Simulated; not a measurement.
# MgSiH (quartet): PBE, r2SCAN, PBE0, B3LYP, BHLYP over a scan of the angle Mg2–Si1–H3, 6-31G, part 2 of 3

Gaussian basis; 6-31G, all electrons in the functionals. Earlier steps stand in the parts before.

### Step 17. PBE0, 91.0°

The input, in.yaml:

```yaml
crystal:
  periodic: [false, false, false]
  atoms:
    - {symbol: Si, position_ang: [-0.810735, 0.000000, 0.784712]}
    - {symbol: Mg, position_ang: [0.926960, 0.000000, -0.983579]}
    - {symbol: H, position_ang: [0.238246, 0.000000, 1.852162]}
basis:
  gaussian: {orbitals: 6-31G}
magnetization: {spin_polarized: true, initial_magnetization: 3}
hamiltonian: {xc: {name: PBE0}}
output: {orbitals: {seedname: orbitals}}
```

Started as:

```
dft run in.yaml --threads 1 --pin off --events-out ev --progress --plain --max-ram 2393MiB
```

The program printed, shortened:

```text
Functional definition: PBE0
  name "PBE0"
  cite "Adamo & Barone, J. Chem. Phys. 110, 6158 (1999) doi:10.1063/1.478522"
  cite "Perdew, Burke & Ernzerhof, Phys. Rev. Lett. 77, 3865 (1996) doi:10.1103/PhysRevLett.77.3865"
  parent pbe
[...]
304 factors; integrals over basis functions are off by at most 2.0e-4 eV
[...]
mean field -13327.48763280 eV, -489.7761368099 hartree, gradient 3.2e-5 eV, S^2 3.754124; 0 other end points of the search recorded, 0 dependent functions left out
reference -13327.48766051 eV, -489.7761378282 hartree; 15, 12 occupied and 13, 16 virtual orbitals, 304 factors
Total energy: -13327.48766051 eV, -489.7761378282 hartree
```

It took 1.2 s on 1 thread of Arm Neoverse V2, shared host.

From the report: ⟨S²⟩ of the determinant 3.754 (pure quartet: 3.75).

### Step 18. PBE0, 101.6°

The input, in.yaml:

```yaml
crystal:
  periodic: [false, false, false]
  atoms:
    - {symbol: Si, position_ang: [-0.731062, 0.000000, 0.852587]}
    - {symbol: Mg, position_ang: [0.835865, 0.000000, -1.068656]}
    - {symbol: H, position_ang: [0.214833, 0.000000, 2.012369]}
basis:
  gaussian: {orbitals: 6-31G}
magnetization: {spin_polarized: true, initial_magnetization: 3}
hamiltonian: {xc: {name: PBE0}}
output: {forces: true, orbitals: {seedname: orbitals}}
```

The command is unchanged.

The program printed:

```text
Functional definition: PBE0
  name "PBE0"
  cite "Adamo & Barone, J. Chem. Phys. 110, 6158 (1999) doi:10.1063/1.478522"
  cite "Perdew, Burke & Ernzerhof, Phys. Rev. Lett. 77, 3865 (1996) doi:10.1103/PhysRevLett.77.3865"
  parent pbe
  parameter a = 0.25
  parameter kappa = 0.804
  parameter beta = 0.06672455060314922
  exchange = (1 - a)*pbe_x(kappa = kappa, mu = beta*pi^2/3) + a*exact_x
  correlation = pbe_c(beta = beta)
304 factors; integrals over basis functions are off by at most 2.0e-4 eV
mean field evaluation 1: about -13326.7544 eV, gradient 7.1e0 eV
mean field evaluation 2: about -13326.8682 eV, gradient 7.1e0 eV
mean field evaluation 4: about -13327.5368 eV, gradient 6.3e-1 eV
mean field evaluation 8: about -13327.6499 eV, gradient 6.1e-2 eV
mean field evaluation 16: about -13327.6500 eV, gradient 2.8e-5 eV
mean field -13327.64995896 eV, -489.7821021862 hartree, gradient 2.8e-5 eV, S^2 3.754387; 0 other end points of the search recorded, 0 dependent functions left out
the calculation of the forces begins
reference -13327.64998662 eV, -489.7821032028 hartree; 15, 12 occupied and 13, 16 virtual orbitals, 304 factors
Total energy: -13327.64998662 eV, -489.7821032028 hartree
Atom 0 at    -0.731062     0.000000     0.852587 Å, force    -0.199667    -0.000000    -0.092982 eV/Å
Atom 1 at     0.835865     0.000000    -1.068656 Å, force     0.200558     0.000000    -0.763732 eV/Å
Atom 2 at     0.214833     0.000000     2.012369 Å, force    -0.000891     0.000000     0.856714 eV/Å
Dipole moment:     0.245698    -0.000000    -0.249199 e Å
```

Wall time 1.4 s (1 thread of Arm Neoverse V2, shared host).

From the report: ⟨S²⟩ of the determinant 3.754 (pure quartet: 3.75).

### Step 19. PBE0, 124.9°

The input, in.yaml:

```yaml
crystal:
  periodic: [false, false, false]
  atoms:
    - {symbol: Si, position_ang: [-0.534995, 0.000000, 0.975437]}
    - {symbol: Mg, position_ang: [0.611691, 0.000000, -1.222640]}
    - {symbol: H, position_ang: [0.157216, 0.000000, 2.302334]}
basis:
  gaussian: {orbitals: 6-31G}
magnetization: {spin_polarized: true, initial_magnetization: 3}
hamiltonian: {xc: {name: PBE0}}
output: {forces: true, orbitals: {seedname: orbitals}}
```

The command is unchanged.

The program printed:

```text
Functional definition: PBE0
  name "PBE0"
  cite "Adamo & Barone, J. Chem. Phys. 110, 6158 (1999) doi:10.1063/1.478522"
  cite "Perdew, Burke & Ernzerhof, Phys. Rev. Lett. 77, 3865 (1996) doi:10.1103/PhysRevLett.77.3865"
  parent pbe
  parameter a = 0.25
  parameter kappa = 0.804
  parameter beta = 0.06672455060314922
  exchange = (1 - a)*pbe_x(kappa = kappa, mu = beta*pi^2/3) + a*exact_x
  correlation = pbe_c(beta = beta)
304 factors; integrals over basis functions are off by at most 2.0e-4 eV
mean field evaluation 1: about -13326.9807 eV, gradient 7.2e0 eV
mean field evaluation 2: about -13327.1106 eV, gradient 7.1e0 eV
mean field evaluation 4: about -13327.7996 eV, gradient 5.9e-1 eV
mean field evaluation 8: about -13327.9086 eV, gradient 6.9e-2 eV
mean field evaluation 16: about -13327.9087 eV, gradient 3.3e-5 eV
mean field -13327.90868021 eV, -489.7916100166 hartree, gradient 3.4e-5 eV, S^2 3.755076; 0 other end points of the search recorded, 0 dependent functions left out
the calculation of the forces begins
reference -13327.90870852 eV, -489.7916110571 hartree; 15, 12 occupied and 13, 16 virtual orbitals, 304 factors
Total energy: -13327.90870852 eV, -489.7916110571 hartree
Atom 0 at    -0.534995     0.000000     0.975437 Å, force    -0.043069     0.000000     0.033290 eV/Å
Atom 1 at     0.611691     0.000000    -1.222640 Å, force     0.099483     0.000000    -0.595152 eV/Å
Atom 2 at     0.157216     0.000000     2.302334 Å, force    -0.056414    -0.000000     0.561862 eV/Å
Dipole moment:     0.250825     0.000000    -0.289585 e Å
```

Wall time 1.5 s (1 thread of Arm Neoverse V2, shared host).

From the report: ⟨S²⟩ of the determinant 3.755 (pure quartet: 3.75).

Orbitals, density, ELF and potential are computed afterwards from the orbital file.

Frontier orbitals at PBE0/6-31G (alpha spin), with the share of their density that lies nearest to each atom:

| orbital | energy (eV) | lies on |
| --- | --- | --- |
| HOMO | -4.88 | Mg2 65 %; Si1 30 % |
| LUMO | -1.34 | Mg2 84 %; Si1 9 %; H3 6 % |

ELF in a plane through or near 3 of the atoms.

Ten even steps from '0' (0.00) to '9' (1.00):
```
0000000000000000000000000000
0000011100000000000000000000
0024566421000000000000000000
0157888632100000000000000000
1489998743211000023431000000
3699997532222111157886200000
6999951000145433599999710000
7999920341057655799999820000
7999703785158855799999920000
8999704757178722599999810000
7999812773078155179998500000
6999920210286177448864200000
5899951001586267346631000000
2699974213688411166520000000
0267764222478866776410000000
0024432111256788875410000000
0001111000135677765310000000
0000000000013466654200000000
0000000000001133321000000000
0000000000000011100000000000
```
The map spans 9.1 Å across and 6.3 Å up, centred on the molecule. Atoms in the plane (x, y in Å): Si1 (0.4, -0.6), Mg2 (-2.0, 0.2), H3 (1.6, 0.4).

On the surface of density 0.002 e/bohr³ the electrostatic potential runs from -0.35 to 2.22 V.

The spin density lies nearest to Si1 56 %; Mg2 37 %; H3 8 %.

### Step 20. PBE0, 137.6°

The input, in.yaml:

```yaml
crystal:
  periodic: [false, false, false]
  atoms:
    - {symbol: Si, position_ang: [-0.418288, 0.000000, 1.025734]}
    - {symbol: Mg, position_ang: [0.478252, 0.000000, -1.285683]}
    - {symbol: H, position_ang: [0.122920, 0.000000, 2.421050]}
basis:
  gaussian: {orbitals: 6-31G}
magnetization: {spin_polarized: true, initial_magnetization: 3}
hamiltonian: {xc: {name: PBE0}}
output: {forces: true, orbitals: {seedname: orbitals}}
```

Launched as before.

The program printed:

```text
Functional definition: PBE0
  name "PBE0"
  cite "Adamo & Barone, J. Chem. Phys. 110, 6158 (1999) doi:10.1063/1.478522"
  cite "Perdew, Burke & Ernzerhof, Phys. Rev. Lett. 77, 3865 (1996) doi:10.1103/PhysRevLett.77.3865"
  parent pbe
  parameter a = 0.25
  parameter kappa = 0.804
  parameter beta = 0.06672455060314922
  exchange = (1 - a)*pbe_x(kappa = kappa, mu = beta*pi^2/3) + a*exact_x
  correlation = pbe_c(beta = beta)
304 factors; integrals over basis functions are off by at most 2.0e-4 eV
mean field evaluation 1: about -13326.9969 eV, gradient 7.5e0 eV
mean field evaluation 2: about -13327.0591 eV, gradient 7.8e0 eV
mean field evaluation 4: about -13327.8856 eV, gradient 6.0e-1 eV
mean field evaluation 8: about -13327.9929 eV, gradient 7.6e-2 eV
mean field evaluation 16: about -13327.9930 eV, gradient 3.4e-5 eV
mean field -13327.99299229 eV, -489.7947084284 hartree, gradient 3.5e-5 eV, S^2 3.755566; 0 other end points of the search recorded, 0 dependent functions left out
the calculation of the forces begins
reference -13327.99302109 eV, -489.7947094870 hartree; 15, 12 occupied and 13, 16 virtual orbitals, 304 factors
Total energy: -13327.99302109 eV, -489.7947094870 hartree
Atom 0 at    -0.418288     0.000000     1.025734 Å, force    -0.008442     0.000000     0.010265 eV/Å
Atom 1 at     0.478252     0.000000    -1.285683 Å, force     0.049157    -0.000000    -0.464006 eV/Å
Atom 2 at     0.122920     0.000000     2.421050 Å, force    -0.040714    -0.000000     0.453741 eV/Å
Dipole moment:     0.239474    -0.000000    -0.338186 e Å
```

It took 1.4 s on 1 thread of Arm Neoverse V2, shared host.

From the report: ⟨S²⟩ of the determinant 3.756 (pure quartet: 3.75).

### Step 21. PBE0, 156.9°

The input, in.yaml:

```yaml
crystal:
  periodic: [false, false, false]
  atoms:
    - {symbol: Si, position_ang: [-0.265349, 0.000000, 0.320901]}
    - {symbol: Mg, position_ang: [0.231044, 0.000000, -2.108096]}
    - {symbol: H, position_ang: [0.034305, 0.000000, 1.787195]}
basis:
  gaussian: {orbitals: 6-31G}
magnetization: {spin_polarized: true, initial_magnetization: 3}
hamiltonian: {xc: {name: PBE0}}
output: {orbitals: {seedname: orbitals}}
```

Same command.

The program printed, shortened:

```text
Functional definition: PBE0
  name "PBE0"
  cite "Adamo & Barone, J. Chem. Phys. 110, 6158 (1999) doi:10.1063/1.478522"
  cite "Perdew, Burke & Ernzerhof, Phys. Rev. Lett. 77, 3865 (1996) doi:10.1103/PhysRevLett.77.3865"
  parent pbe
[...]
304 factors; integrals over basis functions are off by at most 2.0e-4 eV
[...]
mean field -13328.06271941 eV, -489.7972708530 hartree, gradient 3.7e-5 eV, S^2 3.756277; 0 other end points of the search recorded, 0 dependent functions left out
reference -13328.06274742 eV, -489.7972718821 hartree; 15, 12 occupied and 13, 16 virtual orbitals, 304 factors
Total energy: -13328.06274742 eV, -489.7972718821 hartree
```

Run time: 1.4 s. Hardware: 1 thread of Arm Neoverse V2, shared host.

From the report: ⟨S²⟩ of the determinant 3.756 (pure quartet: 3.75).

The fields below are evaluated on a grid from the run's orbitals.

Frontier orbitals at PBE0/6-31G (alpha spin), with the share of their density that lies nearest to each atom:

| orbital | energy (eV) | lies on |
| --- | --- | --- |
| HOMO | -5.18 | Mg2 50 %; Si1 42 %; H3 8 % |
| LUMO | -1.16 | Mg2 84 %; Si1 12 % |

ELF in a plane through or near 3 of the atoms.

Ten even steps from '0' (0.00) to '9' (1.00):
```
0000000000000000000000000000
0000122100000000000000000000
0013554321001111000000000000
0146877532222321000000000000
0378988543334543111221000000
2599986223456654334664100000
4799952001368776567998610000
5899710220178865689999840000
6999402881068511699999960000
7999304673077154389999960000
7999403772175178279999950000
6999611550285167169999730000
5899840000487322267886410000
3799984112578743665442100000
1589997433468887754210000000
0268887432347777653100000000
0035665311135676542000000000
0001332100013555431000000000
0000000000002344321000000000
0000000000000111100000000000
```
The map spans 9.4 Å across and 5.7 Å up, centred on the molecule. Atoms in the plane (x, y in Å): Si1 (0.3, -0.2), Mg2 (-2.1, 0.1), H3 (1.8, 0.2).

log10 of the density (e/Å³) in the same plane.

Values, 10 rows by 14 columns:
```
-3.4 -3.0 -2.7 -2.6 -2.7 -2.9 -2.9 -2.9 -3.1 -3.4 -3.9 -4.0 -4.0 -4.0
-3.1 -2.6 -2.3 -2.1 -2.1 -2.2 -2.2 -2.2 -2.4 -2.7 -3.0 -3.7 -4.0 -4.0
-2.7 -2.2 -1.7 -1.6 -1.5 -1.6 -1.6 -1.5 -1.7 -1.8 -2.2 -2.9 -4.0 -4.0
-2.4 -1.8 -1.3 -1.1 -1.0 -1.1 -0.9 -0.8 -0.9 -1.0 -1.3 -2.2 -3.3 -4.0
-2.3 -1.6 -1.1 -0.1  1.0 -0.8 -0.5 -0.3 -0.4 -0.1 -0.6 -1.7 -2.9 -4.0
-2.2 -1.5 -1.1  0.0  1.2 -0.6 -0.3  1.6  0.1 -0.1 -0.5 -1.7 -2.9 -4.0
-2.4 -1.7 -1.2 -1.0 -0.8 -0.9 -0.4  0.4 -0.4 -0.7 -1.2 -2.1 -3.2 -4.0
-2.6 -2.0 -1.6 -1.4 -1.4 -1.3 -0.8 -0.6 -0.8 -1.2 -1.9 -2.7 -3.7 -4.0
-3.0 -2.5 -2.1 -2.0 -1.9 -1.8 -1.5 -1.3 -1.4 -1.8 -2.5 -3.3 -4.0 -4.0
-3.5 -3.0 -2.7 -2.6 -2.6 -2.4 -2.1 -2.0 -2.1 -2.4 -3.0 -3.8 -4.0 -4.0
```
The map spans 9.4 Å across and 5.7 Å up, centred on the molecule. Atoms in the plane (x, y in Å): Si1 (0.3, -0.2), Mg2 (-2.1, 0.1), H3 (1.8, 0.2).

On the surface of density 0.002 e/bohr³ the electrostatic potential runs from -0.40 V near Si1 to 1.93 V near Mg2.

The spin density lies nearest to Si1 56 %; Mg2 36 %; H3 8 %.

### Step 22. PBE0, 180.0°

The input, in.yaml:

```yaml
crystal:
  periodic: [false, false, false]
  atoms:
    - {symbol: Si, position_ang: [0.000000, 0.000000, 0.327533]}
    - {symbol: Mg, position_ang: [0.000000, 0.000000, -2.151667]}
    - {symbol: H, position_ang: [0.000000, 0.000000, 1.824133]}
basis:
  gaussian: {orbitals: 6-31G}
magnetization: {spin_polarized: true, initial_magnetization: 3}
hamiltonian: {xc: {name: PBE0}}
output: {orbitals: {seedname: orbitals}}
```

Launched as before.

The program printed, shortened:

```text
Functional definition: PBE0
  name "PBE0"
  cite "Adamo & Barone, J. Chem. Phys. 110, 6158 (1999) doi:10.1063/1.478522"
  cite "Perdew, Burke & Ernzerhof, Phys. Rev. Lett. 77, 3865 (1996) doi:10.1103/PhysRevLett.77.3865"
  parent pbe
[...]
304 factors; integrals over basis functions are off by at most 1.9e-4 eV
[...]
mean field -13328.08623599 eV, -489.7981350715 hartree, gradient 7.2e-5 eV, S^2 3.756680; 0 other end points of the search recorded, 0 dependent functions left out
reference -13328.08626426 eV, -489.7981361103 hartree; 15, 12 occupied and 13, 16 virtual orbitals, 304 factors
Total energy: -13328.08626426 eV, -489.7981361103 hartree
```

Run time: 1.2 s. Hardware: 1 thread of Arm Neoverse V2, shared host.

From the report: ⟨S²⟩ of the determinant 3.757 (pure quartet: 3.75).

The fields below are evaluated on a grid from the run's orbitals.

Frontier orbitals at PBE0/6-31G (alpha spin), with the share of their density that lies nearest to each atom:

| orbital | energy (eV) | lies on |
| --- | --- | --- |
| HOMO-1 | -5.43 | Si1 77 %; Mg2 13 %; H3 10 % |
| HOMO | -5.43 | Si1 77 %; Mg2 13 %; H3 10 % |
| LUMO | -1.04 | Mg2 85 %; Si1 12 % |

ELF in a plane through or near 3 of the atoms.

Values, 10 rows by 14 columns:
```
0.00 0.01 0.09 0.12 0.05 0.03 0.09 0.18 0.09 0.02 0.00 0.00 0.00 0.00
0.01 0.30 0.70 0.65 0.30 0.17 0.42 0.52 0.27 0.08 0.01 0.00 0.00 0.00
0.07 0.76 0.92 0.83 0.45 0.36 0.69 0.71 0.45 0.21 0.11 0.02 0.00 0.00
0.37 0.96 0.92 0.19 0.06 0.46 0.87 0.63 0.64 0.69 0.83 0.46 0.00 0.00
0.64 0.98 0.45 0.27 0.80 0.11 0.76 0.56 0.25 0.99 1.00 0.94 0.03 0.00
0.69 0.99 0.33 0.54 0.72 0.07 0.60 0.65 0.19 1.00 1.00 0.97 0.04 0.00
0.53 0.98 0.71 0.08 0.33 0.26 0.87 0.18 0.51 0.91 0.98 0.80 0.01 0.00
0.19 0.91 0.95 0.64 0.26 0.48 0.81 0.77 0.58 0.41 0.41 0.12 0.00 0.00
0.04 0.63 0.88 0.80 0.44 0.29 0.61 0.65 0.39 0.15 0.05 0.00 0.00 0.00
0.00 0.07 0.35 0.37 0.14 0.08 0.23 0.36 0.18 0.04 0.00 0.00 0.00 0.00
```
The map spans 9.5 Å across and 5.2 Å up, centred on the molecule. Atoms in the plane (x, y in Å): Si1 (0.3, 0.0), Mg2 (-2.2, 0.0), H3 (1.8, 0.0).

log10 of the density (e/Å³) in the same plane.

Ten even steps from '0' (-4.0) to '9' (1.8):
```
0111222222222222222110000000
1122223333333333322210000000
1222333333333444333221100000
1223334444444444443322110000
2233344444444444444332110000
2233444444445555544433210000
2334445555555565555443321000
2344455665556666665554321000
2344556886556688666654331000
2344557997556799766664431000
2344557997556799766764431000
2344556886556688666654331000
2344455665556666665554321000
2334445555555565555543321000
2233444444445555544433210000
2233344444444444444332110000
1223334444444444443322110000
1222333333333444333221100000
1122223333333333322210000000
0111222222222222222110000000
```
The map spans 9.5 Å across and 5.2 Å up, centred on the molecule. Atoms in the plane (x, y in Å): Si1 (0.3, 0.0), Mg2 (-2.2, 0.0), H3 (1.8, 0.0).

On the surface of density 0.002 e/bohr³ the electrostatic potential runs from -0.33 V near Si1 to 1.71 V near Mg2.

The spin density lies nearest to Si1 56 %; Mg2 36 %; H3 7 %.

### Step 23. B3LYP, 72.0°

The input, in.yaml:

```yaml
crystal:
  periodic: [false, false, false]
  atoms:
    - {symbol: Si, position_ang: [-0.935782, 0.000000, 0.646676]}
    - {symbol: Mg, position_ang: [1.069933, 0.000000, -0.810561]}
    - {symbol: H, position_ang: [0.274993, 0.000000, 1.526355]}
basis:
  gaussian: {orbitals: 6-31G}
magnetization: {spin_polarized: true, initial_magnetization: 3}
hamiltonian: {xc: {name: B3LYP}}
```

The command is unchanged.

The program printed, shortened:

```text
Functional definition: B3LYP
  name "B3LYP"
  cite "Stephens, Devlin, Chabalowski & Frisch, J. Phys. Chem. 98, 11623 (1994) doi:10.1021/j100096a001"
  cite "Becke, Phys. Rev. A 38, 3098 (1988) doi:10.1103/PhysRevA.38.3098"
  cite "Lee, Yang & Parr, Phys. Rev. B 37, 785 (1988) doi:10.1103/PhysRevB.37.785"
  cite "Vosko, Wilk & Nusair, Can. J. Phys. 58, 1200 (1980) doi:10.1139/p80-159"
[...]
304 factors; integrals over basis functions are off by at most 2.0e-4 eV
[...]
mean field -13334.34054208 eV, -490.0279765808 hartree, gradient 3.8e-5 eV, S^2 3.752540; 2 other end points of the search recorded, 0 dependent functions left out
reference -13334.34073767 eV, -490.0279837686 hartree; 15, 12 occupied and 13, 16 virtual orbitals, 304 factors
Total energy: -13334.34073767 eV, -490.0279837686 hartree
```

Wall time 1.4 s (1 thread of Arm Neoverse V2, shared host).

From the report: ⟨S²⟩ of the determinant 3.753 (pure quartet: 3.75).

### Step 24. B3LYP, 91.0°

The input, in.yaml:

```yaml
crystal:
  periodic: [false, false, false]
  atoms:
    - {symbol: Si, position_ang: [-0.810735, 0.000000, 0.784712]}
    - {symbol: Mg, position_ang: [0.926960, 0.000000, -0.983579]}
    - {symbol: H, position_ang: [0.238246, 0.000000, 1.852162]}
basis:
  gaussian: {orbitals: 6-31G}
magnetization: {spin_polarized: true, initial_magnetization: 3}
hamiltonian: {xc: {name: B3LYP}}
```

Launched as before.

The program printed, shortened:

```text
Functional definition: B3LYP
  name "B3LYP"
  cite "Stephens, Devlin, Chabalowski & Frisch, J. Phys. Chem. 98, 11623 (1994) doi:10.1021/j100096a001"
  cite "Becke, Phys. Rev. A 38, 3098 (1988) doi:10.1103/PhysRevA.38.3098"
  cite "Lee, Yang & Parr, Phys. Rev. B 37, 785 (1988) doi:10.1103/PhysRevB.37.785"
  cite "Vosko, Wilk & Nusair, Can. J. Phys. 58, 1200 (1980) doi:10.1139/p80-159"
[...]
304 factors; integrals over basis functions are off by at most 2.0e-4 eV
[...]
mean field -13334.61221862 eV, -490.0379605093 hartree, gradient 1.6e-5 eV, S^2 3.753170; 0 other end points of the search recorded, 0 dependent functions left out
reference -13334.61241448 eV, -490.0379677070 hartree; 15, 12 occupied and 13, 16 virtual orbitals, 304 factors
Total energy: -13334.61241448 eV, -490.0379677070 hartree
```

Wall time 1.3 s (1 thread of Arm Neoverse V2, shared host).

From the report: ⟨S²⟩ of the determinant 3.753 (pure quartet: 3.75).

### Step 25. B3LYP, 101.6°

The input, in.yaml:

```yaml
crystal:
  periodic: [false, false, false]
  atoms:
    - {symbol: Si, position_ang: [-0.731062, 0.000000, 0.852587]}
    - {symbol: Mg, position_ang: [0.835865, 0.000000, -1.068656]}
    - {symbol: H, position_ang: [0.214833, 0.000000, 2.012369]}
basis:
  gaussian: {orbitals: 6-31G}
magnetization: {spin_polarized: true, initial_magnetization: 3}
hamiltonian: {xc: {name: B3LYP}}
```

Launched as before.

The program printed, shortened:

```text
Functional definition: B3LYP
  name "B3LYP"
  cite "Stephens, Devlin, Chabalowski & Frisch, J. Phys. Chem. 98, 11623 (1994) doi:10.1021/j100096a001"
  cite "Becke, Phys. Rev. A 38, 3098 (1988) doi:10.1103/PhysRevA.38.3098"
  cite "Lee, Yang & Parr, Phys. Rev. B 37, 785 (1988) doi:10.1103/PhysRevB.37.785"
  cite "Vosko, Wilk & Nusair, Can. J. Phys. 58, 1200 (1980) doi:10.1139/p80-159"
[...]
304 factors; integrals over basis functions are off by at most 2.0e-4 eV
[...]
mean field -13334.77253428 eV, -490.0438520013 hartree, gradient 4.6e-5 eV, S^2 3.753337; 0 other end points of the search recorded, 0 dependent functions left out
reference -13334.77272998 eV, -490.0438591932 hartree; 15, 12 occupied and 13, 16 virtual orbitals, 304 factors
Total energy: -13334.77272998 eV, -490.0438591932 hartree
```

It took 1.2 s on 1 thread of Arm Neoverse V2, shared host.

From the report: ⟨S²⟩ of the determinant 3.753 (pure quartet: 3.75).

### Step 26. B3LYP, 124.9°

The input, in.yaml:

```yaml
crystal:
  periodic: [false, false, false]
  atoms:
    - {symbol: Si, position_ang: [-0.534995, 0.000000, 0.975437]}
    - {symbol: Mg, position_ang: [0.611691, 0.000000, -1.222640]}
    - {symbol: H, position_ang: [0.157216, 0.000000, 2.302334]}
basis:
  gaussian: {orbitals: 6-31G}
magnetization: {spin_polarized: true, initial_magnetization: 3}
hamiltonian: {xc: {name: B3LYP}}
```

Launched as before.

The program printed, shortened:

```text
Functional definition: B3LYP
  name "B3LYP"
  cite "Stephens, Devlin, Chabalowski & Frisch, J. Phys. Chem. 98, 11623 (1994) doi:10.1021/j100096a001"
  cite "Becke, Phys. Rev. A 38, 3098 (1988) doi:10.1103/PhysRevA.38.3098"
  cite "Lee, Yang & Parr, Phys. Rev. B 37, 785 (1988) doi:10.1103/PhysRevB.37.785"
  cite "Vosko, Wilk & Nusair, Can. J. Phys. 58, 1200 (1980) doi:10.1139/p80-159"
[...]
304 factors; integrals over basis functions are off by at most 2.0e-4 eV
[...]
mean field -13335.03015372 eV, -490.0533193409 hartree, gradient 3.7e-5 eV, S^2 3.753748; 0 other end points of the search recorded, 0 dependent functions left out
reference -13335.03035247 eV, -490.0533266452 hartree; 15, 12 occupied and 13, 16 virtual orbitals, 304 factors
Total energy: -13335.03035247 eV, -490.0533266452 hartree
```

Run time: 1.3 s. Hardware: 1 thread of Arm Neoverse V2, shared host.

From the report: ⟨S²⟩ of the determinant 3.754 (pure quartet: 3.75).

(Continued in part 3 of 3.)
